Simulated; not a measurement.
Zinc-blende MgTe (metastable phase), treated with PBE+SOC (PAW).

Run with plane-wave cutoff 520 eV, 10×10×10 k mesh, Fermi–Dirac smearing 0.01 eV, PAW data made under PBE.

The direct gap at Γ against volume; x = 100 ln(V/34.493 Å³). One gap is withheld.

```csv
V (Å³/atom),x,gap (eV)
32.424,-6.19,?
33.114,-4.08,2.243
33.803,-2.02,2.152
34.493,0.00,2.065
35.183,1.98,1.981
35.873,3.92,1.900
36.563,5.83,1.821
```

### Question
Fit a straight line to the rows shown, give the volume deformation potential and predict the withheld gap.

### Answer
Means of the 6 rows: x̄ = 0.938, ȳ = 2.0270 eV. Σ(x − x̄)(y − ȳ) = -2.9237 and Σ(x − x̄)² = 68.720, so the slope is -0.0425 eV per unit of x, and dE_g/d ln V = 100 × (-0.0425) eV. At x = -6.19: 2.0270 + (-0.0425) × (-6.19 − (0.938)) = 2.330 eV. The run gives 2.337 eV, 0.007 eV above the line, as the curve bends the same way over all rows.

Measured, for comparison: band gap 3.67 eV (2 K, zero-point motion not removed; as tabulated in arXiv:1206.3780). Computed (rounded) less measured: band gap -1.61 eV.

The program is a first-principles code.
